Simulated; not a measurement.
# BSiH₅ (singlet): PBE, r2SCAN, B97M-V over a scan of the distance B1–H4 along a hydrogen transfer, cc-pVDZ, part 2 of 3

Gaussian basis; cc-pVDZ, all electrons in the functionals.

## 12. r2SCAN, 1.194 Å

Input file in.yaml:

```yaml
crystal:
  periodic: [false, false, false]
  atoms:
    - {symbol: B, position_ang: [-2.112895, 0.040114, 0.000000]}
    - {symbol: H, position_ang: [-2.709628, 1.073685, 0.000000]}
    - {symbol: H, position_ang: [-2.709629, -0.993457, 0.000000]}
    - {symbol: H, position_ang: [-0.919430, 0.040114, 0.000000]}
    - {symbol: Si, position_ang: [0.930105, 0.040114, 0.000000]}
    - {symbol: H, position_ang: [1.542285, -0.834170, 1.090012]}
    - {symbol: H, position_ang: [1.542285, -0.834170, -1.090012]}
basis:
  gaussian: {orbitals: cc-pVDZ}
magnetization: {spin_polarized: true, initial_magnetization: 0}
hamiltonian: {xc: {name: r2SCAN}}
```

Command:

```
dft run in.yaml --threads 1 --pin off --events-out ev --progress --plain --max-ram 2393MiB
```

Standard output, shortened:

```text
Functional definition: r2SCAN
  name "r2SCAN"
  cite "Furness, Kaplan, Ning, Perdew & Sun, J. Phys. Chem. Lett. 11, 8208 (2020) doi:10.1021/acs.jpclett.0c02405"
  cite "Furness, Kaplan, Ning, Perdew & Sun, J. Phys. Chem. Lett. 11, 9248 (2020) doi:10.1021/acs.jpclett.0c03077"
  parent r2scan
[...]
682 factors; their error is unknown
[...]
mean field -8629.62772806 eV, -317.1329696344 hartree, gradient 1.1e-6 eV, S^2 0.000000; 5 other end points of the search recorded, 0 dependent functions left out
reference -8629.62773923 eV, -317.1329700451 hartree; 12, 12 occupied and 45, 45 virtual orbitals, 682 factors
Total energy: -8629.62773923 eV, -317.1329700451 hartree
```

Wall time 11 s (1 thread of Arm Neoverse V2, shared host).

From the report: ⟨S²⟩ of the determinant 0.000 (pure singlet: 0.00).

## 13. r2SCAN, 1.252 Å

Input file in.yaml:

```yaml
crystal:
  periodic: [false, false, false]
  atoms:
    - {symbol: B, position_ang: [-2.114238, 0.040114, 0.000000]}
    - {symbol: H, position_ang: [-2.710971, 1.073685, 0.000000]}
    - {symbol: H, position_ang: [-2.710971, -0.993457, 0.000000]}
    - {symbol: H, position_ang: [-0.862238, 0.040114, 0.000000]}
    - {symbol: Si, position_ang: [0.928762, 0.040114, 0.000000]}
    - {symbol: H, position_ang: [1.540942, -0.834170, 1.090012]}
    - {symbol: H, position_ang: [1.540942, -0.834170, -1.090012]}
basis:
  gaussian: {orbitals: cc-pVDZ}
magnetization: {spin_polarized: true, initial_magnetization: 0}
hamiltonian: {xc: {name: r2SCAN}}
output: {forces: true}
```

Same command.

Standard output, shortened:

```text
Functional definition: r2SCAN
  name "r2SCAN"
  cite "Furness, Kaplan, Ning, Perdew & Sun, J. Phys. Chem. Lett. 11, 8208 (2020) doi:10.1021/acs.jpclett.0c02405"
  cite "Furness, Kaplan, Ning, Perdew & Sun, J. Phys. Chem. Lett. 11, 9248 (2020) doi:10.1021/acs.jpclett.0c03077"
  parent r2scan
[...]
682 factors; their error is unknown
[...]
Atom 3 at    -0.862238     0.040114     0.000000 Å, force    -0.632222    -0.008205    -0.000000 eV/Å
Atom 4 at     0.928762     0.040114     0.000000 Å, force     1.909590     1.517498     0.000000 eV/Å
Atom 5 at     1.540942    -0.834170     1.090012 Å, force    -0.462130    -0.472657     0.238367 eV/Å
Atom 6 at     1.540942    -0.834170    -1.090012 Å, force    -0.462130    -0.472657    -0.238367 eV/Å
Dipole moment:    -0.471714    -0.084692     0.000000 e Å
```

Wall time 12 s (1 thread of Arm Neoverse V2, shared host).

From the report: ⟨S²⟩ of the determinant 0.000 (pure singlet: 0.00).

## 14. r2SCAN, 1.310 Å

Input file in.yaml:

```yaml
crystal:
  periodic: [false, false, false]
  atoms:
    - {symbol: B, position_ang: [-2.115568, 0.040114, 0.000000]}
    - {symbol: H, position_ang: [-2.712302, 1.073685, 0.000000]}
    - {symbol: H, position_ang: [-2.712302, -0.993457, 0.000000]}
    - {symbol: H, position_ang: [-0.805568, 0.040114, 0.000000]}
    - {symbol: Si, position_ang: [0.927432, 0.040114, 0.000000]}
    - {symbol: H, position_ang: [1.539612, -0.834170, 1.090012]}
    - {symbol: H, position_ang: [1.539612, -0.834170, -1.090012]}
basis:
  gaussian: {orbitals: cc-pVDZ}
magnetization: {spin_polarized: true, initial_magnetization: 0}
hamiltonian: {xc: {name: r2SCAN}}
output: {forces: true}
```

Launched as before.

Standard output, shortened:

```text
Functional definition: r2SCAN
  name "r2SCAN"
  cite "Furness, Kaplan, Ning, Perdew & Sun, J. Phys. Chem. Lett. 11, 8208 (2020) doi:10.1021/acs.jpclett.0c02405"
  cite "Furness, Kaplan, Ning, Perdew & Sun, J. Phys. Chem. Lett. 11, 9248 (2020) doi:10.1021/acs.jpclett.0c03077"
  parent r2scan
[...]
682 factors; their error is unknown
[...]
Atom 3 at    -0.805568     0.040114     0.000000 Å, force    -1.523564     0.039576     0.000000 eV/Å
Atom 4 at     0.927432     0.040114     0.000000 Å, force     2.113483     1.483174     0.000000 eV/Å
Atom 5 at     1.539612    -0.834170     1.090012 Å, force    -0.493182    -0.455193     0.242692 eV/Å
Atom 6 at     1.539612    -0.834170    -1.090012 Å, force    -0.493182    -0.455193    -0.242692 eV/Å
Dipole moment:    -0.508663    -0.079400    -0.000000 e Å
```

Wall time 16 s (1 thread of Arm Neoverse V2, shared host).

From the report: ⟨S²⟩ of the determinant 0.000 (pure singlet: 0.00).

## 15. r2SCAN, 1.369 Å

Input file in.yaml:

```yaml
crystal:
  periodic: [false, false, false]
  atoms:
    - {symbol: B, position_ang: [-2.116922, 0.040114, 0.000000]}
    - {symbol: H, position_ang: [-2.713655, 1.073685, 0.000000]}
    - {symbol: H, position_ang: [-2.713656, -0.993457, 0.000000]}
    - {symbol: H, position_ang: [-0.747922, 0.040114, 0.000000]}
    - {symbol: Si, position_ang: [0.926078, 0.040114, 0.000000]}
    - {symbol: H, position_ang: [1.538258, -0.834170, 1.090012]}
    - {symbol: H, position_ang: [1.538258, -0.834170, -1.090012]}
basis:
  gaussian: {orbitals: cc-pVDZ}
magnetization: {spin_polarized: true, initial_magnetization: 0}
hamiltonian: {xc: {name: r2SCAN}}
```

Same command.

Standard output, shortened:

```text
Functional definition: r2SCAN
  name "r2SCAN"
  cite "Furness, Kaplan, Ning, Perdew & Sun, J. Phys. Chem. Lett. 11, 8208 (2020) doi:10.1021/acs.jpclett.0c02405"
  cite "Furness, Kaplan, Ning, Perdew & Sun, J. Phys. Chem. Lett. 11, 9248 (2020) doi:10.1021/acs.jpclett.0c03077"
  parent r2scan
[...]
682 factors; their error is unknown
[...]
mean field -8629.44858051 eV, -317.1263860834 hartree, gradient 1.7e-6 eV, S^2 0.000000; 8 other end points of the search recorded, 0 dependent functions left out
reference -8629.44859168 eV, -317.1263864940 hartree; 12, 12 occupied and 45, 45 virtual orbitals, 682 factors
Total energy: -8629.44859168 eV, -317.1263864940 hartree
```

Wall time 14 s (1 thread of Arm Neoverse V2, shared host).

From the report: ⟨S²⟩ of the determinant 0.000 (pure singlet: 0.00).

## 16. r2SCAN, 1.427 Å

Input file in.yaml:

```yaml
crystal:
  periodic: [false, false, false]
  atoms:
    - {symbol: B, position_ang: [-2.118253, 0.040114, 0.000000]}
    - {symbol: H, position_ang: [-2.714986, 1.073685, 0.000000]}
    - {symbol: H, position_ang: [-2.714986, -0.993457, 0.000000]}
    - {symbol: H, position_ang: [-0.691253, 0.040114, 0.000000]}
    - {symbol: Si, position_ang: [0.924747, 0.040114, 0.000000]}
    - {symbol: H, position_ang: [1.536928, -0.834170, 1.090012]}
    - {symbol: H, position_ang: [1.536928, -0.834170, -1.090012]}
basis:
  gaussian: {orbitals: cc-pVDZ}
magnetization: {spin_polarized: true, initial_magnetization: 0}
hamiltonian: {xc: {name: r2SCAN}}
```

Same command.

Standard output, shortened:

```text
Functional definition: r2SCAN
  name "r2SCAN"
  cite "Furness, Kaplan, Ning, Perdew & Sun, J. Phys. Chem. Lett. 11, 8208 (2020) doi:10.1021/acs.jpclett.0c02405"
  cite "Furness, Kaplan, Ning, Perdew & Sun, J. Phys. Chem. Lett. 11, 9248 (2020) doi:10.1021/acs.jpclett.0c03077"
  parent r2scan
[...]
682 factors; their error is unknown
[...]
mean field -8629.30111796 eV, -317.1209669347 hartree, gradient 2.1e-6 eV, S^2 0.000000; 9 other end points of the search recorded, 0 dependent functions left out
reference -8629.30112914 eV, -317.1209673454 hartree; 12, 12 occupied and 45, 45 virtual orbitals, 682 factors
Total energy: -8629.30112914 eV, -317.1209673454 hartree
```

It took 17 s on 1 thread of Arm Neoverse V2, shared host.

From the report: ⟨S²⟩ of the determinant 0.000 (pure singlet: 0.00).

## 17. r2SCAN, 1.486 Å

Input file in.yaml:

```yaml
crystal:
  periodic: [false, false, false]
  atoms:
    - {symbol: B, position_ang: [-2.119606, 0.040114, 0.000000]}
    - {symbol: H, position_ang: [-2.716339, 1.073685, 0.000000]}
    - {symbol: H, position_ang: [-2.716340, -0.993457, 0.000000]}
    - {symbol: H, position_ang: [-0.633606, 0.040114, 0.000000]}
    - {symbol: Si, position_ang: [0.923394, 0.040114, 0.000000]}
    - {symbol: H, position_ang: [1.535574, -0.834170, 1.090012]}
    - {symbol: H, position_ang: [1.535574, -0.834170, -1.090012]}
basis:
  gaussian: {orbitals: cc-pVDZ}
magnetization: {spin_polarized: true, initial_magnetization: 0}
hamiltonian: {xc: {name: r2SCAN}}
output: {forces: true}
```

Same command.

Standard output, shortened:

```text
Functional definition: r2SCAN
  name "r2SCAN"
  cite "Furness, Kaplan, Ning, Perdew & Sun, J. Phys. Chem. Lett. 11, 8208 (2020) doi:10.1021/acs.jpclett.0c02405"
  cite "Furness, Kaplan, Ning, Perdew & Sun, J. Phys. Chem. Lett. 11, 9248 (2020) doi:10.1021/acs.jpclett.0c03077"
  parent r2scan
[...]
682 factors; their error is unknown
[...]
Atom 3 at    -0.633606     0.040114     0.000000 Å, force    -3.399245     0.294900    -0.000000 eV/Å
Atom 4 at     0.923394     0.040114     0.000000 Å, force     3.216916     1.136201     0.000000 eV/Å
Atom 5 at     1.535574    -0.834170     1.090012 Å, force    -0.547383    -0.338800     0.251131 eV/Å
Atom 6 at     1.535574    -0.834170    -1.090012 Å, force    -0.547383    -0.338800    -0.251131 eV/Å
Dipole moment:    -0.581783    -0.046255     0.000000 e Å
```

Wall time 26 s (1 thread of Arm Neoverse V2, shared host).

From the report: ⟨S²⟩ of the determinant 0.030 (pure singlet: 0.00).

From 1.427 Å: +0.185 eV.

## 18. r2SCAN, 1.544 Å

Input file in.yaml:

```yaml
crystal:
  periodic: [false, false, false]
  atoms:
    - {symbol: B, position_ang: [-2.120937, 0.040114, 0.000000]}
    - {symbol: H, position_ang: [-2.717670, 1.073685, 0.000000]}
    - {symbol: H, position_ang: [-2.717670, -0.993457, 0.000000]}
    - {symbol: H, position_ang: [-0.576937, 0.040114, 0.000000]}
    - {symbol: Si, position_ang: [0.922063, 0.040114, 0.000000]}
    - {symbol: H, position_ang: [1.534244, -0.834170, 1.090012]}
    - {symbol: H, position_ang: [1.534244, -0.834170, -1.090012]}
basis:
  gaussian: {orbitals: cc-pVDZ}
magnetization: {spin_polarized: true, initial_magnetization: 0}
hamiltonian: {xc: {name: r2SCAN}}
output: {forces: true}
```

Same command.

Standard output:

```text
Functional definition: r2SCAN
  name "r2SCAN"
  cite "Furness, Kaplan, Ning, Perdew & Sun, J. Phys. Chem. Lett. 11, 8208 (2020) doi:10.1021/acs.jpclett.0c02405"
  cite "Furness, Kaplan, Ning, Perdew & Sun, J. Phys. Chem. Lett. 11, 9248 (2020) doi:10.1021/acs.jpclett.0c03077"
  parent r2scan
  parameter k0 = 0.174
  parameter k1 = 0.065
  parameter a1 = 4.9479
  exchange = r2scan_x(k0 = k0, k1 = k1, a1 = a1)
  correlation = r2scan_c
682 factors; their error is unknown
mean field evaluation 1: about -8628.2331 eV, gradient 8.3e0 eV
mean field evaluation 2: about -8628.3416 eV, gradient 7.1e0 eV
mean field evaluation 4: about -8628.9198 eV, gradient 3.6e-1 eV
mean field evaluation 8: about -8628.8979 eV, gradient 8.9e-2 eV
mean field evaluation 16: about -8628.9058 eV, gradient 3.8e-1 eV
mean field evaluation 32: about -8628.9068 eV, gradient 1.8e-5 eV
mean field evaluation 64: about -8622.6273 eV, gradient 9.0e-2 eV
mean field evaluation 96: about -8628.1778 eV, gradient 6.6e0 eV
mean field -8628.90679855 eV, -317.1064759636 hartree, gradient 1.7e-8 eV, S^2 0.167697; 12 other end points of the search recorded, 0 dependent functions left out
the calculation of the forces begins
reference -8628.90680983 eV, -317.1064763780 hartree; 12, 12 occupied and 45, 45 virtual orbitals, 682 factors
Total energy: -8628.90680983 eV, -317.1064763780 hartree
Atom 0 at    -2.120937     0.040114     0.000000 Å, force     0.626333    -0.867611     0.000000 eV/Å
Atom 1 at    -2.717670     1.073685     0.000000 Å, force     0.416493     0.475382     0.000000 eV/Å
Atom 2 at    -2.717670    -0.993457     0.000000 Å, force     0.058518    -0.343800    -0.000000 eV/Å
Atom 3 at    -0.576937     0.040114     0.000000 Å, force    -3.830486     0.379744    -0.000000 eV/Å
Atom 4 at     0.922063     0.040114     0.000000 Å, force     3.812094     0.805794     0.000000 eV/Å
Atom 5 at     1.534244    -0.834170     1.090012 Å, force    -0.541476    -0.224755     0.260662 eV/Å
Atom 6 at     1.534244    -0.834170    -1.090012 Å, force    -0.541476    -0.224755    -0.260662 eV/Å
Dipole moment:    -0.572054    -0.023158     0.000000 e Å
```

It took 25 s on 1 thread of Arm Neoverse V2, shared host.

From the report: ⟨S²⟩ of the determinant 0.168 (pure singlet: 0.00).

From 1.427 Å: +0.394 eV.

## 19. r2SCAN, 1.603 Å

Input file in.yaml:

```yaml
crystal:
  periodic: [false, false, false]
  atoms:
    - {symbol: B, position_ang: [-2.122290, 0.040114, 0.000000]}
    - {symbol: H, position_ang: [-2.719023, 1.073685, 0.000000]}
    - {symbol: H, position_ang: [-2.719024, -0.993457, 0.000000]}
    - {symbol: H, position_ang: [-0.519290, 0.040114, 0.000000]}
    - {symbol: Si, position_ang: [0.920710, 0.040114, 0.000000]}
    - {symbol: H, position_ang: [1.532890, -0.834170, 1.090012]}
    - {symbol: H, position_ang: [1.532890, -0.834170, -1.090012]}
basis:
  gaussian: {orbitals: cc-pVDZ}
magnetization: {spin_polarized: true, initial_magnetization: 0}
hamiltonian: {xc: {name: r2SCAN}}
```

Same command.

Standard output, shortened:

```text
Functional definition: r2SCAN
  name "r2SCAN"
  cite "Furness, Kaplan, Ning, Perdew & Sun, J. Phys. Chem. Lett. 11, 8208 (2020) doi:10.1021/acs.jpclett.0c02405"
  cite "Furness, Kaplan, Ning, Perdew & Sun, J. Phys. Chem. Lett. 11, 9248 (2020) doi:10.1021/acs.jpclett.0c03077"
  parent r2scan
[...]
682 factors; their error is unknown
[...]
mean field -8628.66580823 eV, -317.0976197326 hartree, gradient 3.5e-6 eV, S^2 0.308182; 13 other end points of the search recorded, 0 dependent functions left out
reference -8628.66581958 eV, -317.0976201497 hartree; 12, 12 occupied and 45, 45 virtual orbitals, 682 factors
Total energy: -8628.66581958 eV, -317.0976201497 hartree
```

Wall time 24 s (1 thread of Arm Neoverse V2, shared host).

From the report: ⟨S²⟩ of the determinant 0.308 (pure singlet: 0.00).

From 1.427 Å: +0.635 eV.

## 20. B97M-V, 1.110 Å

Input file in.yaml:

```yaml
crystal:
  periodic: [false, false, false]
  atoms:
    - {symbol: B, position_ang: [-2.110980, 0.040114, 0.000000]}
    - {symbol: H, position_ang: [-2.707713, 1.073685, 0.000000]}
    - {symbol: H, position_ang: [-2.707714, -0.993457, 0.000000]}
    - {symbol: H, position_ang: [-1.000980, 0.040114, 0.000000]}
    - {symbol: Si, position_ang: [0.932020, 0.040114, 0.000000]}
    - {symbol: H, position_ang: [1.544200, -0.834170, 1.090012]}
    - {symbol: H, position_ang: [1.544200, -0.834170, -1.090012]}
basis:
  gaussian: {orbitals: cc-pVDZ}
magnetization: {spin_polarized: true, initial_magnetization: 0}
hamiltonian: {xc: {name: B97M-V}}
```

The command is unchanged.

Standard output, shortened:

```text
Functional definition: B97M-V
  name "B97M-V"
  cite "Mardirossian & Head-Gordon, J. Chem. Phys. 142, 074111 (2015) doi:10.1063/1.4907719"
  cite "Becke, J. Chem. Phys. 107, 8554 (1997) doi:10.1063/1.475007"
  cite "Vydrov & Van Voorhis, J. Chem. Phys. 133, 244103 (2010) doi:10.1063/1.3521275"
  # Of w^i u^j: cxij and so on, Table III.
[...]
  gx(w, u) = cx00 + cx01*u + cx02*u^2 + (cx10 + cx11*u)*w
[...]
  gos(w, u) = cos00 + cos01*u + cos03*u^3 + cos10*w + cos32*w^3*u^2
[...]
      + integral(e_c_pw_mod_opposite_spin*gos(b97_w_opposite, b97_u_opposite)) + vv10(b, c)
682 factors; their error is unknown
[...]
mean field -8629.24374161 eV, -317.1188583927 hartree, gradient 9.3e-6 eV, S^2 0.000000; 4 other end points of the search recorded, 0 dependent functions left out
reference -8629.24379198 eV, -317.1188602438 hartree; 12, 12 occupied and 45, 45 virtual orbitals, 682 factors
Total energy: -8629.24379198 eV, -317.1188602438 hartree
```

It took 13 s on 1 thread of Arm Neoverse V2, shared host.

From the report: ⟨S²⟩ of the determinant 0.000 (pure singlet: 0.00).

(Part 2 of 3 ends here.)
